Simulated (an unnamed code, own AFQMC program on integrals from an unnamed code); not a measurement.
**BH₄− (singlet): AFQMC on the coupled-cluster ladder, def2-TZVPD**

Aim: compute BH₄− (singlet) with auxiliary-field quantum Monte Carlo on the same integrals as coupled cluster, and set the energies side by side.

Program: unnamed code, Gaussian basis, and an in-house AFQMC program on its integrals; all values are calculated. Level of theory: def2-TZVPD, frozen cores. These are calculated values, not measurements.

Plan: PBE (unrestricted); r2SCAN (unrestricted); PBE0 (unrestricted); B3LYP (unrestricted); CCSD(T) on RHF; wB97M-V (unrestricted); B2PLYP (unrestricted); CCSDT(Q) on RHF; CCSD(T) on RHF; CCSD(T) on RHF; Phaseless AFQMC, CISD trial on RHF; UHF.

### Step 1. The geometry

The geometry is a PBE0/def2-SVP stationary point (not a proven minimum).

5 atoms, charge -1, spin multiplicity 1.

Atoms are counted from 1 here; the program's logs count them from 0.

Bond lengths: B1–H2 1.247 Å, B1–H3 1.247 Å, B1–H4 1.247 Å, B1–H5 1.247 Å. Angles: H2–B1–H3 109.5°, H2–B1–H4 109.5°, H2–B1–H5 109.5°, H3–B1–H4 109.5°, H3–B1–H5 109.5°, H4–B1–H5 109.5°.

Coordinates:

```xyz
5
charge -1, multiplicity 1
B     0.00002    0.00001    0.00000
H     0.69419    1.01201    0.22099
H     0.73744   -1.00322   -0.06811
H    -0.60971    0.14165   -1.07850
H    -0.82193   -0.15043    0.92562
```

### Step 2. PBE (unrestricted)

The input, in.yaml:

```yaml
crystal:
  periodic: [false, false, false]
  atoms:
    - {symbol: B, position_ang: [0.000015, 0.000007, -0.000001]}
    - {symbol: H, position_ang: [0.694190, 1.012010, 0.220994]}
    - {symbol: H, position_ang: [0.737437, -1.003221, -0.068109]}
    - {symbol: H, position_ang: [-0.609708, 0.141647, -1.078503]}
    - {symbol: H, position_ang: [-0.821935, -0.150432, 0.925619]}
basis:
  gaussian: {orbitals: def2-TZVPD}
total_charge: -1
magnetization: {spin_polarized: true, initial_magnetization: 0}
hamiltonian: {xc: {name: PBE}}
output: {orbitals: {seedname: orbitals}}
```

Run with:

```sh
> dft run in.yaml --threads 1 --pin off --events-out ev --progress --plain --max-ram 8192MiB --backend cpu
```

What it wrote:

```text
Functional definition: PBE
  name "PBE"
  cite "Perdew, Burke & Ernzerhof, Phys. Rev. Lett. 77, 3865 (1996) doi:10.1103/PhysRevLett.77.3865"
  parent pbe
  parameter kappa = 0.804
  parameter beta = 0.06672455060314922
  exchange = pbe_x(kappa = kappa, mu = beta*pi^2/3)
  correlation = pbe_c(beta = beta)
369 factors; their error is unknown
mean field evaluation 1: about -738.9238 eV, gradient 1.3e1 eV
mean field evaluation 2: about -737.2218 eV, gradient 2.0e1 eV
mean field evaluation 4: about -740.2872 eV, gradient 1.2e-1 eV
mean field evaluation 8: about -740.2803 eV, gradient 1.6e-2 eV
mean field -740.28034487 eV, -27.2048008940 hartree, gradient 2.0e-5 eV, S^2 0.000000; 0 other end points of the search recorded, 0 dependent functions left out
reference -740.28038282 eV, -27.2048022884 hartree; 5, 5 occupied and 68, 68 virtual orbitals, 369 factors
Total energy: -740.28038282 eV, -27.2048022884 hartree
```

Wall time 0.78 s (1 thread of AMD EPYC 7R13 (Zen 3), shared host); peak memory 0.73 GiB.

From the report: ⟨S²⟩ of the determinant 0.000 (pure singlet: 0.00).

### Step 3. r2SCAN (unrestricted)

Changes to in.yaml since step 2:

```diff
@@ -12,3 +12,2 @@
 magnetization: {spin_polarized: true, initial_magnetization: 0}
-hamiltonian: {xc: {name: PBE}}
-output: {orbitals: {seedname: orbitals}}
+hamiltonian: {xc: {name: r2SCAN}}
```

The command is unchanged.

What it wrote:

```text
Functional definition: r2SCAN
  name "r2SCAN"
  cite "Furness, Kaplan, Ning, Perdew & Sun, J. Phys. Chem. Lett. 11, 8208 (2020) doi:10.1021/acs.jpclett.0c02405"
  cite "Furness, Kaplan, Ning, Perdew & Sun, J. Phys. Chem. Lett. 11, 9248 (2020) doi:10.1021/acs.jpclett.0c03077"
  parent r2scan
  parameter k0 = 0.174
  parameter k1 = 0.065
  parameter a1 = 4.9479
  exchange = r2scan_x(k0 = k0, k1 = k1, a1 = a1)
  correlation = r2scan_c
369 factors; their error is unknown
mean field evaluation 1: about -740.1910 eV, gradient 1.1e1 eV
mean field evaluation 2: about -739.8039 eV, gradient 1.4e1 eV
mean field evaluation 4: about -741.1719 eV, gradient 5.4e-2 eV
mean field evaluation 8: about -741.1662 eV, gradient 9.1e-4 eV
mean field -741.16620385 eV, -27.2373556108 hartree, gradient 1.0e-5 eV, S^2 0.000000; 0 other end points of the search recorded, 0 dependent functions left out
reference -741.16621778 eV, -27.2373561230 hartree; 5, 5 occupied and 68, 68 virtual orbitals, 369 factors
Total energy: -741.16621778 eV, -27.2373561230 hartree
```

Run time: 1.2 s. Hardware: 1 thread of AMD EPYC 7R13 (Zen 3), shared host; peak memory 0.73 GiB.

From the report: ⟨S²⟩ of the determinant 0.000 (pure singlet: 0.00).

### Step 4. PBE0 (unrestricted)

Changes to in.yaml since step 3:

```diff
@@ -12,2 +12,3 @@
 magnetization: {spin_polarized: true, initial_magnetization: 0}
-hamiltonian: {xc: {name: r2SCAN}}
+hamiltonian: {xc: {name: PBE0}}
+output: {orbitals: {seedname: orbitals}}
```

Launched as before.

What it wrote:

```text
Functional definition: PBE0
  name "PBE0"
  cite "Adamo & Barone, J. Chem. Phys. 110, 6158 (1999) doi:10.1063/1.478522"
  cite "Perdew, Burke & Ernzerhof, Phys. Rev. Lett. 77, 3865 (1996) doi:10.1103/PhysRevLett.77.3865"
  parent pbe
  parameter a = 0.25
  parameter kappa = 0.804
  parameter beta = 0.06672455060314922
  exchange = (1 - a)*pbe_x(kappa = kappa, mu = beta*pi^2/3) + a*exact_x
  correlation = pbe_c(beta = beta)
369 factors; their error is unknown
mean field evaluation 1: about -740.0592 eV, gradient 8.4e0 eV
mean field evaluation 2: about -740.0931 eV, gradient 8.4e0 eV
mean field evaluation 4: about -740.5933 eV, gradient 3.0e-2 eV
mean field evaluation 8: about -740.5901 eV, gradient 4.4e-4 eV
mean field -740.59007680 eV, -27.2161833326 hartree, gradient 3.8e-5 eV, S^2 0.000000; 0 other end points of the search recorded, 0 dependent functions left out
reference -740.59010378 eV, -27.2161843237 hartree; 5, 5 occupied and 68, 68 virtual orbitals, 369 factors
Total energy: -740.59010378 eV, -27.2161843237 hartree
```

Run time: 0.66 s. Hardware: 1 thread of AMD EPYC 7R13 (Zen 3), shared host; peak memory 0.73 GiB.

From the report: ⟨S²⟩ of the determinant 0.000 (pure singlet: 0.00).

### Step 5. B3LYP (unrestricted)

Changes to in.yaml since step 4:

```diff
@@ -12,3 +12,2 @@
 magnetization: {spin_polarized: true, initial_magnetization: 0}
-hamiltonian: {xc: {name: PBE0}}
-output: {orbitals: {seedname: orbitals}}
+hamiltonian: {xc: {name: B3LYP}}
```

The command is unchanged.

What it wrote:

```text
Functional definition: B3LYP
  name "B3LYP"
  cite "Stephens, Devlin, Chabalowski & Frisch, J. Phys. Chem. 98, 11623 (1994) doi:10.1021/j100096a001"
  cite "Becke, Phys. Rev. A 38, 3098 (1988) doi:10.1103/PhysRevA.38.3098"
  cite "Lee, Yang & Parr, Phys. Rev. B 37, 785 (1988) doi:10.1103/PhysRevB.37.785"
  cite "Vosko, Wilk & Nusair, Can. J. Phys. 58, 1200 (1980) doi:10.1139/p80-159"
  parameter a0 = 0.2
  parameter ax = 0.72
  parameter ac = 0.81
  exchange = (1 - a0 - ax)*slater_x + ax*b88_x + a0*exact_x
  correlation = (1 - ac)*vwn_rpa_c + ac*lyp_c
369 factors; their error is unknown
mean field evaluation 1: about -741.5018 eV, gradient 1.0e1 eV
mean field evaluation 2: about -741.3548 eV, gradient 1.1e1 eV
mean field evaluation 4: about -742.2631 eV, gradient 3.3e-2 eV
mean field evaluation 8: about -742.2584 eV, gradient 3.1e-4 eV
mean field -742.25842600 eV, -27.2774940346 hartree, gradient 2.7e-5 eV, S^2 0.000000; 0 other end points of the search recorded, 0 dependent functions left out
reference -742.25864786 eV, -27.2775021878 hartree; 5, 5 occupied and 68, 68 virtual orbitals, 369 factors
Total energy: -742.25864786 eV, -27.2775021878 hartree
```

Wall time 0.87 s (1 thread of AMD EPYC 7R13 (Zen 3), shared host); peak memory 0.73 GiB.

From the report: ⟨S²⟩ of the determinant 0.000 (pure singlet: 0.00).

### Step 6. CCSD(T) on RHF

Changes to in.yaml since step 5:

```diff
@@ -11,3 +11,3 @@
 total_charge: -1
-magnetization: {spin_polarized: true, initial_magnetization: 0}
-hamiltonian: {xc: {name: B3LYP}}
+magnetization: {spin_polarized: false}
+correlation: {method: ccsd_t, electrons: outside_noble_gas, hamiltonian_folder: ham}
```

Run with:

```sh
> dft run in.yaml --threads 1 --pin off --events-out ev --progress --plain --max-ram 24576MiB --backend cuda --devices 0, --max-vram 18GiB
```

What it wrote, cut to the lines that bear on the results:

```text
Functional definition: HF
  name "HF"
  cite "Fock, Z. Phys. 61, 126 (1930) doi:10.1007/BF01340294"
  parent pbe
[...]
535 factors; integrals over basis functions are off by at most 8.1e-4 eV
[...]
mean field -734.35530329 eV, -26.9870596320 hartree, gradient 5.0e-7 eV, S^2 0.000000; 0 other end points of the search recorded, 0 dependent functions left out
1 core orbitals not correlated: weight in the atoms' cores, before any rotation towards them, 1.000 or more for the frozen orbitals, at most 0.000 for the correlated occupied ones
reference -734.35530329 eV, -26.9870596320 hartree; 4, 4 occupied and 68, 68 virtual orbitals, 535 factors
second order -4.26941173 eV of doubles, -0.00000000 eV of singles
cycle   1  -4.80319390 eV  change   -5.3e-1 eV  update   5.4e-2
[...]
cycle   8  -4.99663592 eV  change   -2.1e-6 eV  update   6.6e-6
perturbative correction -0.14419778 eV, -0.0052991705 hartree
Total energy: -739.49613698 eV, -27.1759817857 hartree
```

Wall time 4.3 s (1 × NVIDIA H100 80GB HBM3 with 1 thread of AMD EPYC 7R13 (Zen 3), shared host); peak host memory 0.75 GiB.

From the report: correlation -5.1408 eV; T1 0.011; largest double amplitude 0.03.

This run also writes the integrals to the folder ham.

### Step 7. wB97M-V (unrestricted)

Changes to in.yaml since step 6:

```diff
@@ -11,3 +11,4 @@
 total_charge: -1
-magnetization: {spin_polarized: false}
-correlation: {method: ccsd_t, electrons: outside_noble_gas, hamiltonian_folder: ham}
+magnetization: {spin_polarized: true, initial_magnetization: 0}
+hamiltonian: {xc: {name: wB97M-V}}
+output: {orbitals: {seedname: orbitals}}
```

Run with:

```sh
> dft run in.yaml --threads 1 --pin off --events-out ev --progress --plain --max-ram 8192MiB --backend cpu
```

What it wrote, cut to the lines that bear on the results:

```text
Functional definition: wB97M-V
  name "wB97M-V"
  cite "Mardirossian & Head-Gordon, J. Chem. Phys. 144, 214110 (2016) doi:10.1063/1.4952647"
  cite "Becke, J. Chem. Phys. 107, 8554 (1997) doi:10.1063/1.475007"
  cite "Vydrov & Van Voorhis, J. Chem. Phys. 133, 244103 (2010) doi:10.1063/1.3521275"
  # Of w^i u^j: cxij and so on, Table III.
[...]
  gx(w, u) = 1 - cx + cx01*u + cx10*w
  gss(w, u) = css00 + css04*u^4 + css10*w + css20*w^2 + css43*w^4*u^3
  gos(w, u) = cos00 + cos10*w + (cos20 + cos21*u)*w^2 + (cos60 + cos61*u)*w^6
[...]
      + integral(e_c_pw_mod_opposite_spin*gos(b97_w_opposite, b97_u_opposite)) + vv10(b, c)
369 factors; their error is unknown
205 factors; integrals over basis functions are off by at most 3.1e-6 eV
[...]
mean field -740.86504112 eV, -27.2262880848 hartree, gradient 2.2e-5 eV, S^2 0.000000; 0 other end points of the search recorded, 0 dependent functions left out
reference -740.86508935 eV, -27.2262898571 hartree; 5, 5 occupied and 68, 68 virtual orbitals, 369 factors
Total energy: -740.86508935 eV, -27.2262898571 hartree
```

It took 2.2 s on 1 thread of AMD EPYC 7R13 (Zen 3), shared host; peak memory 0.73 GiB.

From the report: ⟨S²⟩ of the determinant 0.000 (pure singlet: 0.00).

### Step 8. B2PLYP (unrestricted)

Changes to in.yaml since step 7:

```diff
@@ -12,3 +12,3 @@
 magnetization: {spin_polarized: true, initial_magnetization: 0}
-hamiltonian: {xc: {name: wB97M-V}}
-output: {orbitals: {seedname: orbitals}}
+hamiltonian: {xc: {name: B2PLYP}}
+correlation: {electrons: outside_noble_gas}
```

Launched as before.

What it wrote, cut to the lines that bear on the results:

```text
Functional definition: B2PLYP
  name "B2PLYP"
  cite "Grimme, J. Chem. Phys. 124, 034108 (2006) doi:10.1063/1.2148954"
  cite "Becke, Phys. Rev. A 38, 3098 (1988) doi:10.1103/PhysRevA.38.3098"
  cite "Lee, Yang & Parr, Phys. Rev. B 37, 785 (1988) doi:10.1103/PhysRevB.37.785"
[...]
535 factors; integrals over basis functions are off by at most 8.1e-4 eV
[...]
mean field -739.32267283 eV, -27.1696070955 hartree, gradient 2.1e-6 eV, S^2 0.000000; 0 other end points of the search recorded, 0 dependent functions left out
1 core orbitals not correlated: weight in the atoms' cores, before any rotation towards them, 1.000 or more for the frozen orbitals, at most 0.000 for the correlated occupied ones
reference -739.32280993 eV, -27.1696121339 hartree; 4, 4 occupied and 68, 68 virtual orbitals, 535 factors
second order -5.24068884 eV of doubles, -0.00000000 eV of singles
Total energy: -740.73779592 eV, -27.2216119098 hartree
```

It took 0.87 s on 1 thread of AMD EPYC 7R13 (Zen 3), shared host; peak memory 0.73 GiB.

From the report: ⟨S²⟩ of the determinant 0.000 (pure singlet: 0.00).

(Continued in part 2 of 2.)
